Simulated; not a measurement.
**AlBH (quartet): correlated methods under varied settings at distance B1–H3 = 1.056 Å**

Aim: run AlBH (quartet) at one geometry under a spread of methods and options, and see what each costs and gives.

Program: an electronic-structure code, Gaussian basis. Level of theory: the settings change from run to run. These are calculated values, not measurements.

21 further runs of the same task are left out: 1 for a mislabelled method, 10 that didn't finish, 10 set aside as unsound or not needed.

**1. The geometry**

The geometry derives from a PBE0/def2-TZVP stationary point (not a proven minimum). One bond is set to the value named and the two fragments are kept rigid.

3 atoms, charge 0, spin multiplicity 4.

Atoms are counted from 1 here; the program's logs count them from 0.

Bond lengths: B1–Al2 1.941 Å, B1–H3 1.056 Å. Angles: Al2–B1–H3 180.0°.

**2. CCSDT on UHF/6-31++G****

in.yaml

```yaml
crystal:
  periodic: [false, false, false]
  atoms:
    - {symbol: B, position_ang: [0.000000, 0.000000, 0.294933]}
    - {symbol: Al, position_ang: [0.000000, 0.000000, -1.645867]}
    - {symbol: H, position_ang: [0.000000, 0.000000, 1.350933]}
basis:
  gaussian: {orbitals: "6-31++G**"}
magnetization: {spin_polarized: true, initial_magnetization: 3}
correlation: {method: ccsdt, electrons: valence}
```

Launch:

```console
> dft run in.yaml --threads 1 --pin off --events-out ev --progress --plain --max-ram 2393MiB
```

Standard output:

```text
Functional definition: HF
  name "HF"
  cite "Fock, Z. Phys. 61, 126 (1930) doi:10.1007/BF01340294"
  parent pbe
  exchange = exact_x
  correlation = 0
726 factors; integrals over basis functions are off by at most 2.6e-7 eV
mean field evaluation 1: about -7264.5530 eV, gradient 1.3e1 eV
mean field evaluation 2: about -7264.6005 eV, gradient 1.3e1 eV
mean field evaluation 4: about -7266.4294 eV, gradient 1.9e0 eV
mean field evaluation 8: about -7266.5277 eV, gradient 4.4e-1 eV
mean field evaluation 16: about -7266.5515 eV, gradient 1.2e-6 eV
mean field evaluation 32: about -7266.5495 eV, gradient 1.8e-1 eV
mean field evaluation 64: about -7264.4340 eV, gradient 4.3e-4 eV
mean field evaluation 96: about -7264.4340 eV, gradient 4.3e-3 eV
mean field evaluation 128: about -7263.1592 eV, gradient 8.9e-4 eV
mean field -7266.55152637 eV, -267.0408431485 hartree, gradient 1.4e-6 eV, S^2 3.758812; 6 other end points of the search recorded, 0 dependent functions left out
determinant -7266.55152637 eV, -267.0408431485 hartree, with singles and doubles -7269.90813108 eV, -267.1641960965 hartree
determinant -7264.43395316 eV, -266.9630237685 hartree, with singles and doubles -7267.23079096 eV, -267.0658056617 hartree
determinant -7263.15924550 eV, -266.9161791258 hartree, with singles and doubles -7266.82752967 eV, -267.0509860829 hartree
6 core orbitals not correlated: weight in the atoms' cores, before any rotation towards them, 1.000 or more for the frozen orbitals, at most 0.000 for the correlated occupied ones
reference -7266.55152637 eV, -267.0408431485 hartree; 5, 2 occupied and 37, 40 virtual orbitals, 726 factors
second order -2.74421489 eV of doubles, -0.00000000 eV of singles
cycle   1  -3.15752522 eV  change   -4.1e-1 eV  update   7.4e-2
cycle   2  -3.46902073 eV  change   -3.1e-1 eV  update   3.9e-2
cycle   3  -3.54529890 eV  change   -7.6e-2 eV  update   2.0e-2
cycle   4  -3.54168582 eV  change    3.6e-3 eV  update   9.6e-3
cycle   5  -3.54902719 eV  change   -7.3e-3 eV  update   5.3e-3
cycle   6  -3.55123391 eV  change   -2.2e-3 eV  update   2.8e-3
cycle   7  -3.55078492 eV  change    4.5e-4 eV  update   1.1e-3
cycle   8  -3.55131501 eV  change   -5.3e-4 eV  update   5.1e-4
cycle   9  -3.55146341 eV  change   -1.5e-4 eV  update   1.8e-4
cycle  10  -3.55129828 eV  change    1.7e-4 eV  update   7.8e-5
cycle  11  -3.55128722 eV  change    1.1e-5 eV  update   3.6e-5
cycle  12  -3.55130471 eV  change   -1.7e-5 eV  update   1.2e-5
cycle  13  -3.55131765 eV  change   -1.3e-5 eV  update   5.8e-6
cycle  14  -3.55132429 eV  change   -6.6e-6 eV  update   2.4e-6
cycle  15  -3.55132453 eV  change   -2.4e-7 eV  update   9.5e-7
cycle  16  -3.55132414 eV  change    3.9e-7 eV  update   5.0e-7
Total energy: -7270.10285051 eV, -267.1713519034 hartree
```

Wall time 6.5 s (1 thread of Arm Neoverse V1, shared host).

From the report: ⟨S²⟩ of the determinant 3.759 (pure quartet: 3.75); correlation -3.5513 eV; T1 0.030; largest double amplitude 0.08.

**3. BCCD on ROHF/aug-cc-pVDZ**

in.yaml

```yaml
crystal:
  periodic: [false, false, false]
  atoms:
    - {symbol: B, position_ang: [0.000000, 0.000000, 0.294933]}
    - {symbol: Al, position_ang: [0.000000, 0.000000, -1.645867]}
    - {symbol: H, position_ang: [0.000000, 0.000000, 1.350933]}
basis:
  gaussian: {orbitals: aug-cc-pVDZ}
magnetization: {spin_polarized: false, initial_magnetization: 3}
correlation: {method: bccd, electrons: outside_noble_gas}
accuracy: high
output: {forces: true}
```

Same command.

Standard output:

```text
Functional definition: HF
  name "HF"
  cite "Fock, Z. Phys. 61, 126 (1930) doi:10.1007/BF01340294"
  parent pbe
  exchange = exact_x
  correlation = 0
1012 factors; integrals over basis functions are off by at most 3.5e-9 eV
mean field evaluation 1: about -7265.3789 eV, gradient 1.2e1 eV
mean field evaluation 2: about -7265.4065 eV, gradient 1.2e1 eV
mean field evaluation 4: about -7266.7630 eV, gradient 2.4e0 eV
mean field evaluation 8: about -7266.8748 eV, gradient 5.4e-1 eV
mean field evaluation 16: about -7266.9009 eV, gradient 7.0e-5 eV
mean field evaluation 32: about -7266.6763 eV, gradient 1.8e0 eV
mean field evaluation 64: about -7264.7460 eV, gradient 3.9e-1 eV
mean field evaluation 96: about -7263.5949 eV, gradient 6.4e0 eV
mean field evaluation 128: about -7263.5598 eV, gradient 3.0e-2 eV
mean field -7266.90090820 eV, -267.0536826940 hartree, gradient 2.5e-8 eV, S^2 3.750000; 6 other end points of the search recorded, 0 dependent functions left out
mean field evaluation 160: about -7266.9271 eV, gradient 6.1e-1 eV
determinant -7266.90090820 eV, -267.0536826940 hartree, with singles and doubles -7270.44541949 eV, -267.1839410814 hartree
determinant -7264.75221391 eV, -266.9747196351 hartree, with singles and doubles -7267.78100092 eV, -267.0860255050 hartree
determinant -7263.55983493 eV, -266.9309005158 hartree, with singles and doubles -7267.38307554 eV, -267.0714020169 hartree
6 core orbitals not correlated: weight in the atoms' cores, before any rotation towards them, 1.000 or more for the frozen orbitals, at most 0.000 for the correlated occupied ones
reference -7266.90090820 eV, -267.0536826940 hartree; 5, 2 occupied and 48, 51 virtual orbitals, 1012 factors
second order -2.84628877 eV of doubles, -0.03564835 eV of singles
cycle   1  -3.53794465 eV  change   -1.2e-1 eV  update   2.0e-2
cycle   2  -3.54370802 eV  change   -5.8e-3 eV  update   7.8e-3
cycle   3  -3.54545587 eV  change   -1.7e-3 eV  update   4.6e-3
cycle   4  -3.54659500 eV  change   -1.1e-3 eV  update   3.0e-3
cycle   5  -3.54671578 eV  change   -1.2e-4 eV  update   1.4e-3
cycle   6  -3.54647380 eV  change    2.4e-4 eV  update   4.2e-4
cycle   7  -3.54656676 eV  change   -9.3e-5 eV  update   1.1e-4
cycle   8  -3.54657669 eV  change   -9.9e-6 eV  update   3.6e-5
cycle   9  -3.54657308 eV  change    3.6e-6 eV  update   1.3e-5
cycle  10  -3.54657363 eV  change   -5.5e-7 eV  update   5.0e-6
cycle  11  -3.54657419 eV  change   -5.6e-7 eV  update   1.7e-6
cycle  12  -3.54657419 eV  change   -4.3e-9 eV  update   5.7e-7
cycle  13  -3.54657412 eV  change    7.5e-8 eV  update   2.1e-7
cycle  14  -3.54657405 eV  change    6.7e-8 eV  update   8.4e-8
cycle  15  -3.54657404 eV  change    1.4e-8 eV  update   4.3e-8
cycle  16  -3.54657404 eV  change   -6.0e-9 eV  update   3.1e-8
cycle  17  -3.54657408 eV  change   -3.6e-8 eV  update   7.4e-8
cycle  18  -3.54657408 eV  change   7.7e-10 eV  update   2.3e-8
cycle  19  -3.54657408 eV  change    1.7e-9 eV  update   9.2e-9
cycle  20  -3.54657408 eV  change    1.4e-9 eV  update   4.7e-9
cycle  21  -3.54657408 eV  change   6.3e-10 eV  update   2.6e-9
cycle  22  -3.54657408 eV  change   1.5e-10 eV  update   1.4e-9
cycle  23  -3.54657408 eV  change  -8.9e-11 eV  update  5.7e-10
the calculation of the forces begins
Total energy: -7270.44748228 eV, -267.1840168873 hartree
Atom 0 at     0.000000     0.000000     0.294933 Å, force    -0.000000     0.000000    -4.591668 eV/Å
Atom 1 at     0.000000     0.000000    -1.645867 Å, force     0.000000     0.000000    -0.430435 eV/Å
Atom 2 at     0.000000     0.000000     1.350933 Å, force     0.000000    -0.000000     5.022103 eV/Å
Dipole moment:     0.000000     0.000000    -0.348650 e Å
```

It took 16 s on 1 thread of Arm Neoverse V1, shared host; peak memory 0.48 GiB.

From the report: correlation -3.5466 eV; largest double amplitude 0.04.

**4. CCSDT(Q)/B on ROHF/6-31G**

Edit in.yaml of step 3 so:

```diff
@@ -7,6 +7,4 @@
 basis:
-  gaussian: {orbitals: aug-cc-pVDZ}
+  gaussian: {orbitals: 6-31G}
 magnetization: {spin_polarized: false, initial_magnetization: 3}
-correlation: {method: bccd, electrons: outside_noble_gas}
-accuracy: high
-output: {forces: true}
+correlation: {method: ccsdt_q_b, electrons: outside_noble_gas, diis_vectors: 12}
```

The command is unchanged.

Standard output:

```text
Functional definition: HF
  name "HF"
  cite "Fock, Z. Phys. 61, 126 (1930) doi:10.1007/BF01340294"
  parent pbe
  exchange = exact_x
  correlation = 0
488 factors; integrals over basis functions are off by at most 1.6e-7 eV
mean field evaluation 1: about -7265.0466 eV, gradient 8.2e0 eV
mean field evaluation 2: about -7265.0491 eV, gradient 8.2e0 eV
mean field evaluation 4: about -7265.8847 eV, gradient 2.2e0 eV
mean field evaluation 8: about -7265.9974 eV, gradient 3.2e-1 eV
mean field evaluation 16: about -7265.0466 eV, gradient 8.2e0 eV
mean field evaluation 32: about -7265.9997 eV, gradient 9.8e-7 eV
mean field evaluation 64: about -7262.2090 eV, gradient 2.2e0 eV
mean field -7265.99968132 eV, -267.0205632170 hartree, gradient 9.8e-7 eV, S^2 3.750000; 3 other end points of the search recorded, 0 dependent functions left out
mean field evaluation 96: about -7265.9252 eV, gradient 1.8e0 eV
determinant -7265.99968132 eV, -267.0205632170 hartree, with singles and doubles -7268.25580445 eV, -267.1034742129 hartree
determinant -7263.67571447 eV, -266.9351590106 hartree, with singles and doubles -7265.33142099 eV, -266.9960051029 hartree
6 core orbitals not correlated: weight in the atoms' cores, before any rotation towards them, 1.000 or more for the frozen orbitals, at most 0.000 for the correlated occupied ones
reference -7265.99968132 eV, -267.0205632170 hartree; 5, 2 occupied and 13, 16 virtual orbitals, 488 factors
second order -1.67930164 eV of doubles, -0.02998972 eV of singles
cycle   1  -2.04429060 eV  change   -3.3e-1 eV  update   6.8e-2
cycle   2  -2.29953722 eV  change   -2.6e-1 eV  update   3.7e-2
cycle   3  -2.32956921 eV  change   -3.0e-2 eV  update   1.7e-2
cycle   4  -2.34336563 eV  change   -1.4e-2 eV  update   9.7e-3
cycle   5  -2.34566839 eV  change   -2.3e-3 eV  update   3.5e-3
cycle   6  -2.34478972 eV  change    8.8e-4 eV  update   1.5e-3
cycle   7  -2.34519156 eV  change   -4.0e-4 eV  update   4.5e-4
cycle   8  -2.34545909 eV  change   -2.7e-4 eV  update   2.0e-4
cycle   9  -2.34543938 eV  change    2.0e-5 eV  update   7.2e-5
cycle  10  -2.34540474 eV  change    3.5e-5 eV  update   2.7e-5
cycle  11  -2.34541614 eV  change   -1.1e-5 eV  update   1.0e-5
cycle  12  -2.34542152 eV  change   -5.4e-6 eV  update   3.7e-6
cycle  13  -2.34542076 eV  change    7.6e-7 eV  update   1.5e-6
cycle  14  -2.34542073 eV  change    3.0e-8 eV  update   6.1e-7
perturbative correction -0.00676516 eV, -0.0002486149 hartree
Total energy: -7268.35186721 eV, -267.1070044540 hartree
```

Wall time 2.2 s (1 thread of Arm Neoverse V1, shared host).

From the report: correlation -2.3522 eV; T1 0.036; largest double amplitude 0.11.

**5. CCSDT on ROHF/6-31++G****

Edit in.yaml of step 4 so:

```diff
@@ -7,4 +7,5 @@
 basis:
-  gaussian: {orbitals: 6-31G}
+  gaussian: {orbitals: "6-31++G**"}
 magnetization: {spin_polarized: false, initial_magnetization: 3}
-correlation: {method: ccsdt_q_b, electrons: outside_noble_gas, diis_vectors: 12}
+hamiltonian: {pseudopotentials: {relativity: scalar}}
+correlation: {method: ccsdt, electrons: valence}
```

Same command.

Standard output:

```text
Functional definition: HF
  name "HF"
  cite "Fock, Z. Phys. 61, 126 (1930) doi:10.1007/BF01340294"
  parent pbe
  exchange = exact_x
  correlation = 0
726 factors; integrals over basis functions are off by at most 2.6e-7 eV
mean field evaluation 1: about -7275.9296 eV, gradient 1.2e1 eV
mean field evaluation 2: about -7275.9691 eV, gradient 1.2e1 eV
mean field evaluation 4: about -7277.2955 eV, gradient 2.6e0 eV
mean field evaluation 8: about -7277.4140 eV, gradient 5.6e-1 eV
mean field evaluation 16: about -7277.4402 eV, gradient 1.9e-5 eV
mean field evaluation 32: about -7277.4019 eV, gradient 6.4e-1 eV
mean field evaluation 64: about -7275.2722 eV, gradient 3.3e-1 eV
mean field evaluation 96: about -7274.0303 eV, gradient 8.1e-4 eV
mean field evaluation 128: about -7275.2708 eV, gradient 1.1e-3 eV
mean field evaluation 160: about -7274.0303 eV, gradient 2.9e-2 eV
mean field evaluation 192: about -7275.2708 eV, gradient 4.6e-4 eV
mean field -7277.44022562 eV, -267.4409954654 hartree, gradient 5.6e-7 eV, S^2 3.750000; 6 other end points of the search recorded, 0 dependent functions left out
determinant -7277.44022562 eV, -267.4409954654 hartree, with singles and doubles -7280.85870432 eV, -267.5666222405 hartree
determinant -7275.27075389 eV, -267.3612688499 hartree, with singles and doubles -7278.17950999 eV, -267.4681636649 hartree
determinant -7274.03030970 eV, -267.3156833665 hartree, with singles and doubles -7277.77631730 eV, -267.4533466068 hartree
6 core orbitals not correlated: weight in the atoms' cores, before any rotation towards them, 1.000 or more for the frozen orbitals, at most 0.000 for the correlated occupied ones
reference -7277.44022562 eV, -267.4409954654 hartree; 5, 2 occupied and 37, 40 virtual orbitals, 726 factors
second order -2.77149872 eV of doubles, -0.03455003 eV of singles
cycle   1  -3.21368102 eV  change   -4.1e-1 eV  update   7.5e-2
cycle   2  -3.52387682 eV  change   -3.1e-1 eV  update   4.0e-2
cycle   3  -3.60875809 eV  change   -8.5e-2 eV  update   2.2e-2
cycle   4  -3.60933955 eV  change   -5.8e-4 eV  update   1.2e-2
cycle   5  -3.61772115 eV  change   -8.4e-3 eV  update   6.0e-3
cycle   6  -3.61951883 eV  change   -1.8e-3 eV  update   3.0e-3
cycle   7  -3.61887414 eV  change    6.4e-4 eV  update   1.0e-3
cycle   8  -3.61932551 eV  change   -4.5e-4 eV  update   4.6e-4
cycle   9  -3.61953456 eV  change   -2.1e-4 eV  update   1.7e-4
cycle  10  -3.61936031 eV  change    1.7e-4 eV  update   7.1e-5
cycle  11  -3.61935576 eV  change    4.5e-6 eV  update   3.3e-5
cycle  12  -3.61936979 eV  change   -1.4e-5 eV  update   1.1e-5
cycle  13  -3.61938025 eV  change   -1.0e-5 eV  update   5.6e-6
cycle  14  -3.61938619 eV  change   -5.9e-6 eV  update   2.4e-6
cycle  15  -3.61938697 eV  change   -7.8e-7 eV  update   9.2e-7
cycle  16  -3.61938655 eV  change    4.2e-7 eV  update   4.6e-7
Total energy: -7281.05961217 eV, -267.5740054677 hartree
Relativity: scalar
```

Wall time 7 s (1 thread of Arm Neoverse V1, shared host).

From the report: correlation -3.6194 eV; T1 0.038; largest double amplitude 0.08.

**6. CCSDT on ROHF/def2-mTZVP**

in.yaml

```yaml
crystal:
  periodic: [false, false, false]
  atoms:
    - {symbol: B, position_ang: [0.000000, 0.000000, 0.294933]}
    - {symbol: Al, position_ang: [0.000000, 0.000000, -1.645867]}
    - {symbol: H, position_ang: [0.000000, 0.000000, 1.350933]}
basis:
  gaussian: {orbitals: def2-mTZVP}
magnetization: {spin_polarized: false, initial_magnetization: 3}
correlation: {method: ccsdt, electrons: outside_noble_gas}
output: {forces: true}
```

Same command.

Standard output:

```text
Functional definition: HF
  name "HF"
  cite "Fock, Z. Phys. 61, 126 (1930) doi:10.1007/BF01340294"
  parent pbe
  exchange = exact_x
  correlation = 0
682 factors; integrals over basis functions are off by at most 1.9e-7 eV
mean field evaluation 1: about -7265.6253 eV, gradient 1.1e1 eV
mean field evaluation 2: about -7265.6792 eV, gradient 1.1e1 eV
mean field evaluation 4: about -7266.8223 eV, gradient 2.7e0 eV
mean field evaluation 8: about -7266.9425 eV, gradient 5.6e-1 eV
mean field evaluation 16: about -7266.9653 eV, gradient 4.5e-5 eV
mean field evaluation 32: about -7266.9292 eV, gradient 6.3e-1 eV
mean field evaluation 64: about -7264.8133 eV, gradient 2.6e-3 eV
mean field evaluation 96: about -7261.9576 eV, gradient 5.3e-2 eV
mean field evaluation 128: about -7264.8133 eV, gradient 1.2e-3 eV
mean field evaluation 160: about -7263.5384 eV, gradient 2.1e-1 eV
mean field -7266.96528428 eV, -267.0560484712 hartree, gradient 2.5e-6 eV, S^2 3.750000; 6 other end points of the search recorded, 0 dependent functions left out
mean field evaluation 192: about -7267.0305 eV, gradient 1.9e-1 eV
determinant -7266.96528428 eV, -267.0560484712 hartree, with singles and doubles -7270.05737545 eV, -267.1696807258 hartree
determinant -7264.81330753 eV, -266.9769647844 hartree, with singles and doubles -7267.38602942 eV, -267.0715105700 hartree
determinant -7263.53807729 eV, -266.9301009374 hartree, with singles and doubles -7266.99289574 eV, -267.0570631737 hartree
6 core orbitals not correlated: weight in the atoms' cores, before any rotation towards them, 1.000 or more for the frozen orbitals, at most 0.000 for the correlated occupied ones
reference -7266.96528428 eV, -267.0560484712 hartree; 5, 2 occupied and 33, 36 virtual orbitals, 682 factors
second order -2.49239147 eV of doubles, -0.03429264 eV of singles
cycle   1  -2.88951294 eV  change   -3.6e-1 eV  update   7.4e-2
cycle   2  -3.18796396 eV  change   -3.0e-1 eV  update   4.0e-2
cycle   3  -3.26983553 eV  change   -8.2e-2 eV  update   2.2e-2
cycle   4  -3.27307204 eV  change   -3.2e-3 eV  update   1.2e-2
cycle   5  -3.28067272 eV  change   -7.6e-3 eV  update   5.3e-3
cycle   6  -3.28210593 eV  change   -1.4e-3 eV  update   2.7e-3
cycle   7  -3.28125928 eV  change    8.5e-4 eV  update   8.4e-4
cycle   8  -3.28196854 eV  change   -7.1e-4 eV  update   3.8e-4
cycle   9  -3.28217447 eV  change   -2.1e-4 eV  update   1.5e-4
cycle  10  -3.28196598 eV  change    2.1e-4 eV  update   6.4e-5
cycle  11  -3.28199017 eV  change   -2.4e-5 eV  update   2.6e-5
cycle  12  -3.28200179 eV  change   -1.2e-5 eV  update   9.9e-6
cycle  13  -3.28201158 eV  change   -9.8e-6 eV  update   4.8e-6
cycle  14  -3.28201556 eV  change   -4.0e-6 eV  update   1.6e-6
cycle  15  -3.28201541 eV  change    1.4e-7 eV  update   6.8e-7
cycle  16  -3.28201505 eV  change    3.6e-7 eV  update   3.2e-7
the calculation of the forces begins
Total energy: -7270.24729933 eV, -267.1766602998 hartree
Atom 0 at     0.000000     0.000000     0.294933 Å, force    -0.000000    -0.000000    -4.277768 eV/Å
Atom 1 at     0.000000     0.000000    -1.645867 Å, force     0.000000     0.000000    -0.158092 eV/Å
Atom 2 at     0.000000     0.000000     1.350933 Å, force     0.000000     0.000000     4.435860 eV/Å
Dipole moment:    -0.000000     0.000000    -0.318655 e Å
```

Run time: 38 s. Hardware: 1 thread of Arm Neoverse V1, shared host; peak memory 0.47 GiB.

From the report: correlation -3.2820 eV; T1 0.039; largest double amplitude 0.10.

**7. The runs in one table**

Where basis and cores are those of an earlier FCI/6-31G run (-7268.3541 eV), and the state is the same kind, the miss against it is given.

```csv
level,correlated,functions,energy (eV),from FCI (meV),time
CCSDT on UHF/6-31++G**,valence,48,-7270.1029,,6.5 s
BCCD on ROHF/aug-cc-pVDZ,outside noble gas,59,-7270.4475,,16 s
CCSDT(Q)/B on ROHF/6-31G,outside noble gas,24,-7268.3519,2.2,2.2 s
CCSDT on ROHF/6-31++G** (relativity set),valence,48,-7281.0596,,7 s
CCSDT on ROHF/def2-mTZVP,outside noble gas,44,-7270.2473,,38 s
```

**8. Summary of results**

| quantity | value |
| --- | --- |
| runs | 5 |
| quickest | CCSDT(Q)/B on ROHF/6-31G, 2.2 s |
| slowest | CCSDT on ROHF/def2-mTZVP, 38 s |

**Reading.** Total energies in different bases, with other cores or another treatment of relativity can't be set against each other. CCSDT on ROHF/def2-mTZVP took 17 times as long as CCSDT(Q)/B on ROHF/6-31G; the jobs differ in more than the method.
